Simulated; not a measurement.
**LiB+ (doublet): PBE, BLYP, r2SCAN, B97M-V, PBE0, B3LYP, wB97M-V, B2PLYP over vertical gaps between states, def2-QZVPP**

Aim: run LiB+ (doublet) with these functionals over vertical gaps between states, and hold them against the top wave-function level at the same points.

The runs use an electronic-structure code, Gaussian basis; def2-QZVPP, all electrons in the functionals, frozen cores in the correlation of double hybrids and RPA.

Plan: PBE, BLYP, r2SCAN, B97M-V, PBE0, B3LYP, wB97M-V, B2PLYP, at charge 1, doublet; charge 1, quartet.

### 1 The system

The geometry is a PBE0/def2-TZVP stationary point (not a proven minimum).

2 atoms, charge 1, spin multiplicity 2.

Atoms are counted from 1 here; the program's logs count them from 0.

Bond lengths: B1–Li2 2.446 Å.

Coordinates:

```xyz
2

B     0.0000    0.0000    0.0000
Li    0.0000    0.0000    2.4458
```

No dispersion term is added; B97M-V, wB97M-V hold VV10 nonlocal correlation. B3LYP takes the VWN-RPA correlation.

The geometry shown and the zero of energy belong to the point charge 1, doublet. The yardstick, UCCSD(T), and other wave-function levels (R restricted, U unrestricted, valence and pair active spaces) come from earlier runs.

### 2 PBE, charge 1, doublet

Contents of in.yaml:

```yaml
crystal:
  periodic: [false, false, false]
  atoms:
    - {symbol: B, position_ang: [0.000000, 0.000000, 0.000000]}
    - {symbol: Li, position_ang: [0.000000, 0.000000, 2.445800]}
basis:
  gaussian: {orbitals: "def2-QZVPP.json"}
total_charge: 1
magnetization: {spin_polarized: true, initial_magnetization: 1}
hamiltonian: {xc: {name: PBE}}
output: {orbitals: {seedname: orbitals}}
```

Run with:

```console
$ dft run in.yaml --threads 1 --pin off --events-out ev --progress --plain --max-ram 2393MiB
```

Output:

```text
Functional definition: PBE
  name "PBE"
  cite "Perdew, Burke & Ernzerhof, Phys. Rev. Lett. 77, 3865 (1996) doi:10.1103/PhysRevLett.77.3865"
  parent pbe
  parameter kappa = 0.804
  parameter beta = 0.06672455060314922
  exchange = pbe_x(kappa = kappa, mu = beta*pi^2/3)
  correlation = pbe_c(beta = beta)
360 factors; their error is unknown
mean field evaluation 1: about -866.9665 eV, gradient 1.1e1 eV
mean field evaluation 2: about -867.6896 eV, gradient 6.7e0 eV
mean field evaluation 4: about -868.1036 eV, gradient 1.8e-1 eV
mean field evaluation 8: about -868.0887 eV, gradient 2.2e-3 eV
mean field evaluation 16: about -867.3960 eV, gradient 1.1e-1 eV
mean field evaluation 32: about -868.0887 eV, gradient 2.1e-5 eV
mean field -868.08868355 eV, -31.9016707090 hartree, gradient 2.1e-5 eV, S^2 0.753312; 4 other end points of the search recorded, 0 dependent functions left out
reference -868.08872680 eV, -31.9016722982 hartree; 4, 3 occupied and 88, 89 virtual orbitals, 360 factors
Total energy: -868.08872680 eV, -31.9016722982 hartree
```

It took 2.6 s on 1 thread of Arm Neoverse V1, shared host.

From the report: ⟨S²⟩ of the determinant 0.753 (pure doublet: 0.75).

### 3 PBE, charge 1, quartet

Edit in.yaml of step 2 so:

```diff
@@ -8,3 +8,3 @@
 total_charge: 1
-magnetization: {spin_polarized: true, initial_magnetization: 1}
+magnetization: {spin_polarized: true, initial_magnetization: 3}
 hamiltonian: {xc: {name: PBE}}
```

Launched as before.

Output:

```text
Functional definition: PBE
  name "PBE"
  cite "Perdew, Burke & Ernzerhof, Phys. Rev. Lett. 77, 3865 (1996) doi:10.1103/PhysRevLett.77.3865"
  parent pbe
  parameter kappa = 0.804
  parameter beta = 0.06672455060314922
  exchange = pbe_x(kappa = kappa, mu = beta*pi^2/3)
  correlation = pbe_c(beta = beta)
360 factors; their error is unknown
mean field evaluation 1: about -863.2152 eV, gradient 1.1e1 eV
mean field evaluation 2: about -863.8419 eV, gradient 7.4e0 eV
mean field evaluation 4: about -864.4510 eV, gradient 6.4e-2 eV
mean field evaluation 8: about -864.4358 eV, gradient 2.5e-3 eV
mean field evaluation 16: about -864.4358 eV, gradient 6.5e-2 eV
mean field evaluation 32: about -863.8194 eV, gradient 5.7e-1 eV
mean field -864.43581040 eV, -31.7674300966 hartree, gradient 1.3e-5 eV, S^2 3.750007; 6 other end points of the search recorded, 0 dependent functions left out
reference -864.43585831 eV, -31.7674318571 hartree; 5, 2 occupied and 87, 90 virtual orbitals, 360 factors
Total energy: -864.43585831 eV, -31.7674318571 hartree
```

Run time: 4.7 s. Hardware: 1 thread of Arm Neoverse V1, shared host.

From the report: ⟨S²⟩ of the determinant 3.750 (pure quartet: 3.75).

From charge 1, doublet: +84.2 kcal/mol.

### 4 BLYP, charge 1, doublet

Edit in.yaml of step 3 so:

```diff
@@ -8,4 +8,3 @@
 total_charge: 1
-magnetization: {spin_polarized: true, initial_magnetization: 3}
-hamiltonian: {xc: {name: PBE}}
-output: {orbitals: {seedname: orbitals}}
+magnetization: {spin_polarized: true, initial_magnetization: 1}
+hamiltonian: {xc: {name: BLYP}}
```

Same command.

Output:

```text
Functional definition: BLYP
  name "BLYP"
  cite "Becke, Phys. Rev. A 38, 3098 (1988) doi:10.1103/PhysRevA.38.3098"
  cite "Lee, Yang & Parr, Phys. Rev. B 37, 785 (1988) doi:10.1103/PhysRevB.37.785"
  parameter beta = 0.0042
  parameter a = 0.04918
  parameter b = 0.132
  parameter c = 0.2533
  parameter d = 0.349
  exchange = b88_x(beta = beta)
  correlation = lyp_c(a = a, b = b, c = c, d = d)
360 factors; their error is unknown
mean field evaluation 1: about -868.5949 eV, gradient 1.2e1 eV
mean field evaluation 2: about -869.2410 eV, gradient 7.9e0 eV
mean field evaluation 4: about -869.8351 eV, gradient 2.0e-1 eV
mean field evaluation 8: about -869.8202 eV, gradient 2.0e-3 eV
mean field evaluation 16: about -869.1372 eV, gradient 1.2e-1 eV
mean field evaluation 32: about -869.8202 eV, gradient 2.4e-5 eV
mean field -869.82022387 eV, -31.9653036418 hartree, gradient 2.4e-5 eV, S^2 0.752773; 4 other end points of the search recorded, 0 dependent functions left out
reference -869.82049144 eV, -31.9653134750 hartree; 4, 3 occupied and 88, 89 virtual orbitals, 360 factors
Total energy: -869.82049144 eV, -31.9653134750 hartree
```

It took 3 s on 1 thread of Arm Neoverse V1, shared host.

From the report: ⟨S²⟩ of the determinant 0.753 (pure doublet: 0.75).

### 5 BLYP, charge 1, quartet

Edit in.yaml of step 4 so:

```diff
@@ -8,3 +8,3 @@
 total_charge: 1
-magnetization: {spin_polarized: true, initial_magnetization: 1}
+magnetization: {spin_polarized: true, initial_magnetization: 3}
 hamiltonian: {xc: {name: BLYP}}
```

The command is unchanged.

Output:

```text
Functional definition: BLYP
  name "BLYP"
  cite "Becke, Phys. Rev. A 38, 3098 (1988) doi:10.1103/PhysRevA.38.3098"
  cite "Lee, Yang & Parr, Phys. Rev. B 37, 785 (1988) doi:10.1103/PhysRevB.37.785"
  parameter beta = 0.0042
  parameter a = 0.04918
  parameter b = 0.132
  parameter c = 0.2533
  parameter d = 0.349
  exchange = b88_x(beta = beta)
  correlation = lyp_c(a = a, b = b, c = c, d = d)
360 factors; their error is unknown
mean field evaluation 1: about -864.4653 eV, gradient 1.2e1 eV
mean field evaluation 2: about -864.9781 eV, gradient 8.6e0 eV
mean field evaluation 4: about -865.8127 eV, gradient 7.9e-2 eV
mean field evaluation 8: about -865.7973 eV, gradient 2.4e-4 eV
mean field evaluation 16: about -865.7999 eV, gradient 3.7e-2 eV
mean field evaluation 32: about -865.1733 eV, gradient 6.4e-1 eV
mean field -865.79726145 eV, -31.8174624999 hartree, gradient 2.2e-5 eV, S^2 3.750008; 6 other end points of the search recorded, 0 dependent functions left out
reference -865.79757740 eV, -31.8174741106 hartree; 5, 2 occupied and 87, 90 virtual orbitals, 360 factors
Total energy: -865.79757740 eV, -31.8174741106 hartree
```

Wall time 4.7 s (1 thread of Arm Neoverse V1, shared host).

From the report: ⟨S²⟩ of the determinant 3.750 (pure quartet: 3.75).

From charge 1, doublet: +92.8 kcal/mol.

### 6 r2SCAN, charge 1, doublet

Edit in.yaml of step 5 so:

```diff
@@ -8,3 +8,3 @@
 total_charge: 1
-magnetization: {spin_polarized: true, initial_magnetization: 3}
-hamiltonian: {xc: {name: BLYP}}
+magnetization: {spin_polarized: true, initial_magnetization: 1}
+hamiltonian: {xc: {name: r2SCAN}}
```

Launched as before.

Output:

```text
Functional definition: r2SCAN
  name "r2SCAN"
  cite "Furness, Kaplan, Ning, Perdew & Sun, J. Phys. Chem. Lett. 11, 8208 (2020) doi:10.1021/acs.jpclett.0c02405"
  cite "Furness, Kaplan, Ning, Perdew & Sun, J. Phys. Chem. Lett. 11, 9248 (2020) doi:10.1021/acs.jpclett.0c03077"
  parent r2scan
  parameter k0 = 0.174
  parameter k1 = 0.065
  parameter a1 = 4.9479
  exchange = r2scan_x(k0 = k0, k1 = k1, a1 = a1)
  correlation = r2scan_c
360 factors; their error is unknown
mean field evaluation 1: about -868.6033 eV, gradient 9.8e0 eV
mean field evaluation 2: about -869.3162 eV, gradient 3.9e0 eV
mean field evaluation 4: about -869.4184 eV, gradient 9.1e-2 eV
mean field evaluation 8: about -869.4037 eV, gradient 1.4e-3 eV
mean field evaluation 16: about -868.6672 eV, gradient 6.0e0 eV
mean field -869.40371793 eV, -31.9499973311 hartree, gradient 2.1e-5 eV, S^2 0.757993; 2 other end points of the search recorded, 0 dependent functions left out
reference -869.40373273 eV, -31.9499978748 hartree; 4, 3 occupied and 88, 89 virtual orbitals, 360 factors
Total energy: -869.40373273 eV, -31.9499978748 hartree
```

Run time: 3 s. Hardware: 1 thread of Arm Neoverse V1, shared host.

From the report: ⟨S²⟩ of the determinant 0.758 (pure doublet: 0.75).

### 7 r2SCAN, charge 1, quartet

Edit in.yaml of step 6 so:

```diff
@@ -8,3 +8,3 @@
 total_charge: 1
-magnetization: {spin_polarized: true, initial_magnetization: 1}
+magnetization: {spin_polarized: true, initial_magnetization: 3}
 hamiltonian: {xc: {name: r2SCAN}}
```

Same command.

Output:

```text
Functional definition: r2SCAN
  name "r2SCAN"
  cite "Furness, Kaplan, Ning, Perdew & Sun, J. Phys. Chem. Lett. 11, 8208 (2020) doi:10.1021/acs.jpclett.0c02405"
  cite "Furness, Kaplan, Ning, Perdew & Sun, J. Phys. Chem. Lett. 11, 9248 (2020) doi:10.1021/acs.jpclett.0c03077"
  parent r2scan
  parameter k0 = 0.174
  parameter k1 = 0.065
  parameter a1 = 4.9479
  exchange = r2scan_x(k0 = k0, k1 = k1, a1 = a1)
  correlation = r2scan_c
360 factors; their error is unknown
mean field evaluation 1: about -865.3083 eV, gradient 9.6e0 eV
mean field evaluation 2: about -866.0058 eV, gradient 4.2e0 eV
mean field evaluation 4: about -866.1372 eV, gradient 3.6e-2 eV
mean field evaluation 8: about -866.1209 eV, gradient 2.0e-3 eV
mean field evaluation 16: about -866.1208 eV, gradient 1.1e-1 eV
mean field evaluation 32: about -865.4926 eV, gradient 7.1e-1 eV
mean field -866.12094775 eV, -31.8293577519 hartree, gradient 3.0e-5 eV, S^2 3.750021; 8 other end points of the search recorded, 0 dependent functions left out
reference -866.12096438 eV, -31.8293583632 hartree; 5, 2 occupied and 87, 90 virtual orbitals, 360 factors
Total energy: -866.12096438 eV, -31.8293583632 hartree
```

Run time: 7 s. Hardware: 1 thread of Arm Neoverse V1, shared host.

From the report: ⟨S²⟩ of the determinant 3.750 (pure quartet: 3.75).

From charge 1, doublet: +75.7 kcal/mol.

### 8 B97M-V, charge 1, doublet

Edit in.yaml of step 7 so:

```diff
@@ -8,3 +8,3 @@
 total_charge: 1
-magnetization: {spin_polarized: true, initial_magnetization: 3}
-hamiltonian: {xc: {name: r2SCAN}}
+magnetization: {spin_polarized: true, initial_magnetization: 1}
+hamiltonian: {xc: {name: B97M-V}}
```

The command is unchanged.

Output (excerpt; [...] marks lines left out):

```text
Functional definition: B97M-V
  name "B97M-V"
  cite "Mardirossian & Head-Gordon, J. Chem. Phys. 142, 074111 (2015) doi:10.1063/1.4907719"
  cite "Becke, J. Chem. Phys. 107, 8554 (1997) doi:10.1063/1.475007"
  cite "Vydrov & Van Voorhis, J. Chem. Phys. 133, 244103 (2010) doi:10.1063/1.3521275"
  # Of w^i u^j: cxij and so on, Table III.
[...]
  gx(w, u) = cx00 + cx01*u + cx02*u^2 + (cx10 + cx11*u)*w
  gss(w, u) = css00 + css02*u^2 + css10*w + (css32*w^3 + css42*w^4)*u^2
  gos(w, u) = cos00 + cos01*u + cos03*u^3 + cos10*w + cos32*w^3*u^2
[...]
      + integral(e_c_pw_mod_opposite_spin*gos(b97_w_opposite, b97_u_opposite)) + vv10(b, c)
360 factors; their error is unknown
[...]
mean field -871.01097921 eV, -32.0090630933 hartree, gradient 1.1e-5 eV, S^2 0.752083; 4 other end points of the search recorded, 0 dependent functions left out
reference -871.01104217 eV, -32.0090654072 hartree; 4, 3 occupied and 88, 89 virtual orbitals, 360 factors
Total energy: -871.01104217 eV, -32.0090654072 hartree
```

Run time: 8.5 s. Hardware: 1 thread of Arm Neoverse V1, shared host.

From the report: ⟨S²⟩ of the determinant 0.752 (pure doublet: 0.75).

### 9 B97M-V, charge 1, quartet

Edit in.yaml of step 8 so:

```diff
@@ -8,3 +8,3 @@
 total_charge: 1
-magnetization: {spin_polarized: true, initial_magnetization: 1}
+magnetization: {spin_polarized: true, initial_magnetization: 3}
 hamiltonian: {xc: {name: B97M-V}}
```

Launched as before.

Output (excerpt; [...] marks lines left out):

```text
Functional definition: B97M-V
  name "B97M-V"
  cite "Mardirossian & Head-Gordon, J. Chem. Phys. 142, 074111 (2015) doi:10.1063/1.4907719"
  cite "Becke, J. Chem. Phys. 107, 8554 (1997) doi:10.1063/1.475007"
  cite "Vydrov & Van Voorhis, J. Chem. Phys. 133, 244103 (2010) doi:10.1063/1.3521275"
  # Of w^i u^j: cxij and so on, Table III.
[...]
  gx(w, u) = cx00 + cx01*u + cx02*u^2 + (cx10 + cx11*u)*w
  gss(w, u) = css00 + css02*u^2 + css10*w + (css32*w^3 + css42*w^4)*u^2
  gos(w, u) = cos00 + cos01*u + cos03*u^3 + cos10*w + cos32*w^3*u^2
[...]
      + integral(e_c_pw_mod_opposite_spin*gos(b97_w_opposite, b97_u_opposite)) + vv10(b, c)
360 factors; their error is unknown
[...]
mean field -867.20401236 eV, -31.8691596422 hartree, gradient 3.3e-5 eV, S^2 3.750049; 6 other end points of the search recorded, 0 dependent functions left out
reference -867.20407643 eV, -31.8691619969 hartree; 5, 2 occupied and 87, 90 virtual orbitals, 360 factors
Total energy: -867.20407643 eV, -31.8691619969 hartree
```

Wall time 12 s (1 thread of Arm Neoverse V1, shared host).

From the report: ⟨S²⟩ of the determinant 3.750 (pure quartet: 3.75).

From charge 1, doublet: +87.8 kcal/mol.

[end of part 1 of 2]
